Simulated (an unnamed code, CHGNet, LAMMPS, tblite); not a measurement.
**Zinc-blende ZnSe, lattice constant a**

Reference value: 5.668 Å (measured, room temperature, no zero-point or thermal correction; as tabulated in Albrecht et al. (1997), arXiv:cond-mat/9706128).

```csv
level (code),value (Å)
"ionic model grunwald2012 (rigid ions, LAMMPS)",5.854
GFN2-xTB (tblite),5.890
CHGNet 0.3.0,5.743
LDA (unnamed code),5.567
PBE (unnamed code),5.733
rVV10 (unnamed code),___
r²SCAN+rVV10 (unnamed code),___
HSE06 (unnamed code),5.701
Hartree–Fock (unnamed code),___
```

Q: Some entries are withheld; supply them.

A: 
- rVV10 (unnamed code), value (Å): 5.750
- r²SCAN+rVV10 (unnamed code), value (Å): 5.640
- Hartree–Fock (unnamed code), value (Å): 5.868

Differences against the reference: ionic model grunwald2012 +3.28 %, GFN2-xTB +3.92 %, CHGNet 0.3.0 +1.32 %, LDA -1.78 %, PBE +1.15 %, rVV10 +1.45 %, r²SCAN+rVV10 -0.49 %, HSE06 +0.58 %, Hartree–Fock +3.53 %.

The reference is not for a static lattice or low temperature, so close values are not ranked against it. Off by more than 1.25 %, or 1.75 % on the side where a correction would as a rule narrow the miss (bounds picked here): GFN2-xTB (+3.92 %), Hartree–Fock (+3.53 %), ionic model grunwald2012 (+3.28 %), LDA (-1.78 %), rVV10 (+1.45 %), CHGNet 0.3.0 (+1.32 %).

The measured value isn't corrected to a static lattice, so vibrations enter the comparison. A static lattice is as a rule a little smaller than the measured one.  GFN2-xTB: the method was fitted mainly to molecules. GFN2-xTB: the run uses a supercell at the zone centre in place of a k mesh. Hartree–Fock: the cell's volume is over a tenth larger than the measured one, in the same zinc-blende structure; the level leaves out electron correlation. Cutoffs and k meshes differ between the levels. The unnamed code's density-functional and Hartree–Fock values are scalar-relativistic unless marked +SOC, with PAW data made under PBE.

The ionic model grunwald2012 was not fitted to ZnSe: it joins Zn parameters made for ZnS with Se parameters made for CdSe by mixing rules, so its miss here is that of a transferred potential. Machine-learned potentials (CHGNet 0.3.0) are trained on DFT data: a solid inside that data is no test of them.

Differences are worked out from the printed values.
